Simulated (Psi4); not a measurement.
# PBE/cc-pVDZ run of C4H4N2 (pyrazine)

Aim: the vertical ionisation energy of C4H4N2 (pyrazine) at PBE/cc-pVDZ, from 2 runs. Input form: a Python script.

The results are computed with Psi4 1.11.

**What is known from experiment.**

Pyrazine is a planar aromatic ring with two nitrogen atoms opposite each other, whose lone pairs (n) lie in the ring plane and whose π orbitals extend above and below it.

X-ray absorption of the vapour probes the empty orbitals from the 1s levels. At the carbon K-edge, the ground state has pre-edge peaks at 285.3 eV (1s → 1π*) and 285.8 eV (1s → 2π*), a σ*/Rydberg shoulder near 288.2 eV and a 3π* peak near 289.1 eV [2]. At the nitrogen K-edge, the 1π* and 3π* peaks lie at 398.7 and 402.9 eV [2]. The pre-edge positions come from earlier synchrotron work, to which the energy scale was aligned [2]. The 1π*–3π* separations, 3.8 eV for carbon and 4.2 eV for nitrogen, are unaffected by a uniform offset. A non-relativistic calculation should place the absolute energies too low, by roughly 0.1 eV for carbon and 0.2 eV for nitrogen.

Excitation at 266 nm opens vacancies in the π and n orbitals, giving transient bands assigned with the help of calculated spectra [2]:

- **¹B₂u (ππ*):** C 1s → π at 281.4 eV, seen only in about the first 50 fs [2].
- **¹B₃u (nπ*):** C 1s → π* at 287.2 eV; N 1s → n, 1π* and 3π* near 395.3, 397.6 and 401 eV [2].
- **¹Au (nπ*):** C 1s → π* at 284.2 eV; N 1s → n and 1π* at about 396.4 and 399.5 eV [2].

A carbon 1s → n band centred at 282.2 eV, initially broad, is shared by both nπ* states [2]. These bands belong to moving molecules, so a spectrum computed at one fixed geometry is not their direct counterpart.

The ring mode Q6a in S₁ (¹B₃u) appears as quantum beats in time-resolved photoelectron imaging of a molecular beam. Their Fourier transform gives 560 ± 40 cm⁻¹ for pyrazine-h4 and 550 ± 40 cm⁻¹ for pyrazine-d4, assigned by agreement with the known S₁ frequencies [1]. The difference lies well within the uncertainties and does not determine the isotope shift.

Sources

[1] "Ultrafast Internal Conversion of Aromatic Molecules Studied by Photoelectron Spectroscopy using Sub-20 fs Laser Pulses" (2014, doi:10.3390/molecules19022410)
[2] "Electronic dynamics created at conical intersections and its dephasing in aqueous solution" (2024, doi:10.1038/s41567-024-02703-w)

The runs below aren't set against these values.

## 1. The molecule

The species is C4H4N2 (10 atoms), typed as a singlet with charge 0. As SMILES, `c1cnccn1`. The shape is that of a PBE0-D4/def2-TZVP optimisation.

Bond lengths: C1–C2 1.388 Å, C2–N3 1.327 Å, N3–C4 1.327 Å, C4–C5 1.388 Å, C1–N6 1.327 Å, C5–N6 1.327 Å, C1–H7 1.086 Å, C2–H8 1.086 Å, C4–H9 1.086 Å, C5–H10 1.086 Å. Some angles: C1–C2–N3 122.0°, C2–C1–N6 122.0°, C2–N3–C4 116.1°, N3–C4–C5 122.0°, C4–C5–N6 122.0°, C1–N6–C5 116.1°, C1–C2–H8 120.8°, N3–C2–H8 117.2°, C2–C1–H7 120.8°, N6–C1–H7 117.2°. A long contact: C2–C5 2.645 Å.

## 2. Energy and forces at PBE/cc-pVDZ

The input, run.py:

```python
import psi4

psi4.set_memory('1600 MB')
psi4.set_num_threads(1)
psi4.core.set_output_file('run.log', False)

m = psi4.geometry("""
C      0.476600    -0.947700    -0.800200
C     -0.498600    -1.217100     0.150600
N     -0.972600    -0.276100     0.956700
C     -0.460000     0.937500     0.800700
C      0.515200     1.206900    -0.150000
N      0.989300     0.265900    -0.956100
H      0.851400    -1.732600    -1.450700
H     -0.905400    -2.218000     0.262200
H     -0.834800     1.722400     1.451200
H      0.922000     2.207800    -0.261700
symmetry c1
no_reorient
no_com
""")

psi4.set_options({
    'puream': True,
    'e_convergence': 1e-09,
    'd_convergence': 1e-08,
    'scf_type': 'pk',
    'dft_radial_points': 99,
    'dft_spherical_points': 590,
})

e, wfn = psi4.gradient('pbe/cc-pVDZ', return_wfn=True)
psi4.oeprop(wfn, 'QUADRUPOLE', 'DIPOLE', 'WIBERG_LOWDIN_INDICES', title='PBE')
print('gradient / Eh bohr^-1')
print(e.np.round(6))
print(f'energy = {wfn.energy():.10f} Eh')
```

On the command line:

```bash
python run.py
```

run.log, cut to the lines that bear on the results:

```text
[...]
  Running in c1 symmetry.
[...]
  Nuclear repulsion =  209.929167612492250
[...]
  Multiplicity = 1
[...]
  Nalpha       = 21
  Nbeta        = 21
[...]
    Number of basis functions: 104
[...]
   @RKS iter   1:  -263.68601843508605    1.00433e-01   7.12043e-03 DIIS/ADIIS
[...]
   @RKS iter  12:  -264.01128124800908   -7.38964e-13   6.00807e-09 DIIS
[...]
    Orbital Energies [Eh]
    ---------------------
    Doubly Occupied:
       1A    -14.011459     2A    -14.011402     3A     -9.939735
       4A     -9.939727     5A     -9.939425     6A     -9.939418
       7A     -0.908917     8A     -0.836845     9A     -0.711543
      10A     -0.599778    11A     -0.598859    12A     -0.475245
      13A     -0.468956    14A     -0.436332    15A     -0.390379
      16A     -0.389897    17A     -0.343477    18A     -0.303938
      19A     -0.259602    20A     -0.254858    21A     -0.201659
[...]
  @RKS Final Energy:  -264.01128124800908
   => Energetics <=
    Nuclear Repulsion Energy =            209.9291676124922503
    One-Electron Energy =                -771.7024109975405963
    Two-Electron Energy =                 334.4760179083509115
    DFT Exchange-Correlation Energy =     -36.7140557713116777
    Empirical Dispersion Energy =           0.0000000000000000
    VV10 Nonlocal Energy =                  0.0000000000000000
    Total Energy =                       -264.0112812480090838
[...]
  -Total Gradient:
     Atom            X                  Y                   Z
    ------   -----------------  -----------------  -----------------
       1        0.001158684928     0.007015731899     0.001018532437
       2       -0.000922321703     0.006475147677     0.003052068520
       3        0.017161740174     0.004763117578    -0.016712978922
       4       -0.001147719561    -0.007040600283    -0.001061297024
       5        0.000871895086    -0.006476560805    -0.002986496100
       6       -0.017130182654    -0.004740662275     0.016699750138
       7       -0.004393801704     0.008774851235     0.007486952222
       8        0.004751930258     0.011285668039    -0.001433286244
       9        0.004396246648    -0.008776232178    -0.007486281686
      10       -0.004746476169    -0.011280461373     0.001423032829
[...]
 Multipole Moments:
 ------------------------------------------------------------------------------------
     Multipole            Electronic (a.u.)      Nuclear  (a.u.)        Total (a.u.)
 ------------------------------------------------------------------------------------
 L = 1.  Multiply by 2.5417464519 to convert [e a0] to [Debye]
 Dipole X            :         -0.6601355            0.6600813           -0.0000542
 Dipole Y            :          0.4047438           -0.4047793           -0.0000355
 Dipole Z            :         -0.0223421            0.0222988           -0.0000434
 Magnitude           :                                                    0.0000780
 L = 2.  Multiply by 1.3450342976 to convert [e a0^2] to [Debye ang]
 Quadrupole XX       :       -107.3371811           79.5667036          -27.7704775
 Quadrupole XY       :        -25.1124260           24.7339252           -0.3785008
[...]
```

The script printed:

```text
gradient / Eh bohr^-1
[[ 0.001159  0.007016  0.001019]
 [-0.000922  0.006475  0.003052]
 [ 0.017162  0.004763 -0.016713]
 [-0.001148 -0.007041 -0.001061]
 [ 0.000872 -0.006477 -0.002986]
 [-0.01713  -0.004741  0.0167  ]
 [-0.004394  0.008775  0.007487]
 [ 0.004752  0.011286 -0.001433]
 [ 0.004396 -0.008776 -0.007486]
 [-0.004746 -0.01128   0.001423]]
energy = -264.0112812480 Eh
```

Run time: 48 s. Hardware: 1 thread of Intel Xeon Platinum 8488C (Sapphire Rapids), shared host; peak memory 0.74 GiB.

## 3. The doublet cation: a single-point energy at UPBE/cc-pVDZ

The input, job.py:

```python
import psi4

psi4.set_memory(1600000000)
psi4.set_num_threads(1)
psi4.set_output_file('psi4.out', False)

mol = psi4.geometry("""
1 2
C
C 1 1.388385
N 2 1.326633 1 121.96822
C 3 1.32662 2 116.06406 1 0.00648
C 4 1.388316 3 121.96891 2 -0.00974
N 1 1.326647 2 121.96709 3 0.00017
H 1 1.086137 6 117.21522 5 179.99659
H 2 1.086159 3 117.21855 4 -179.99679
H 4 1.086137 3 117.21458 2 -179.99986
H 5 1.086169 6 117.21206 1 -179.99268
units angstrom
symmetry c1
no_reorient
no_com
""")

options = {'basis': 'cc-pVDZ', 'reference': 'uks', 'puream': True, 'e_convergence': 1e-09, 'd_convergence': 1e-08, 'scf_type': 'pk', 'dft_radial_points': 99, 'dft_spherical_points': 590, 'maxiter': 100}
psi4.set_options(options)

e_tot, wfn = psi4.energy('pbe', return_wfn=True)
psi4.oeprop(wfn, 'MAYER_INDICES', 'WIBERG_LOWDIN_INDICES', 'DIPOLE')
print(f'pbe energy: {e_tot:.10f} Eh')
```

On the command line:

```bash
python job.py
```

psi4.out, cut to the lines that bear on the results:

```text
[...]
  Running in c1 symmetry.
[...]
  Nuclear repulsion =  209.929123798568753
[...]
  Multiplicity = 2
[...]
  Nalpha       = 21
  Nbeta        = 20
[...]
    Number of basis functions: 104
[...]
   @UKS iter   1:  -263.51239885418858    2.74050e-01   5.29119e-03 ADIIS/DIIS
[...]
   @UKS iter  14:  -263.68748362623376   -6.82121e-13   2.87740e-09 DIIS
[...]
   @S^2 Observed:                7.517883806E-01
[...]
    Orbital Energies [Eh]
    ---------------------
    Alpha Occupied:
       1A    -14.299422     2A    -14.299366     3A    -10.191495
       4A    -10.191485     5A    -10.191187     6A    -10.191177
       7A     -1.169327     8A     -1.100934     9A     -0.960398
      10A     -0.852625    11A     -0.850452    12A     -0.728107
      13A     -0.723560    14A     -0.668009    15A     -0.636246
      16A     -0.627536    17A     -0.582307    18A     -0.558386
      19A     -0.549504    20A     -0.490037    21A     -0.480215
    Alpha Virtual:
      22A     -0.333676    23A     -0.291224    24A     -0.159624
      25A     -0.133315    26A     -0.113193    27A     -0.083691
[...]
  @UKS Final Energy:  -263.68748362623376
   => Energetics <=
    Nuclear Repulsion Energy =            209.9291237985687530
    One-Electron Energy =                -761.1840233124692077
    Two-Electron Energy =                 323.9009007611322204
    DFT Exchange-Correlation Energy =     -36.3334848734655225
    Empirical Dispersion Energy =           0.0000000000000000
    VV10 Nonlocal Energy =                  0.0000000000000000
    Total Energy =                       -263.6874836262337567
[...]
 Multipole Moments:
 ------------------------------------------------------------------------------------
     Multipole            Electronic (a.u.)      Nuclear  (a.u.)        Total (a.u.)
 ------------------------------------------------------------------------------------
 L = 1.  Multiply by 2.5417464519 to convert [e a0] to [Debye]
 Dipole X            :         -0.0000734            0.0001284            0.0000550
 Dipole Y            :          0.0000366            0.0000364            0.0000730
 Dipole Z            :          0.0000738           -0.0000363            0.0000375
 Magnitude           :                                                    0.0000988
[...]
```

Standard output:

```text
pbe energy: -263.6874836262 Eh
```

It took 50 s on 1 thread of Intel Xeon Platinum 8488C (Sapphire Rapids), shared host; peak memory 0.74 GiB.

## 4. Summary of results

Level: PBE/cc-pVDZ.

```
                                          quantity          value
                      singlet C4H4N2: total energy  -264.01128 Eh
                     singlet C4H4N2: dipole moment         0.00 D
                       singlet C4H4N2: HOMO energy       -5.49 eV
                       singlet C4H4N2: LUMO energy       -2.21 eV
                     singlet C4H4N2: HOMO–LUMO gap        3.27 eV
          singlet C4H4N2: largest force on an atom     1.256 eV/Å
                      doublet cation: total energy  -263.68748 Eh
doublet cation: HOMO energy (highest over α and β)      -13.07 eV
 doublet cation: LUMO energy (lowest over α and β)      -12.14 eV
                              doublet cation: ⟨S²⟩          0.752
vertical ionisation energy (to the doublet cation)       8.811 eV
```

**Reading.** Removing an electron at fixed nuclei costs 8.81 eV (850 kJ/mol). The largest force (singlet C4H4N2) is 1.26 eV/Å: the shape isn't a stationary point for this species at this level. The negative HOMO energy of the first species, 5.49 eV, lies 3.32 eV below that difference.
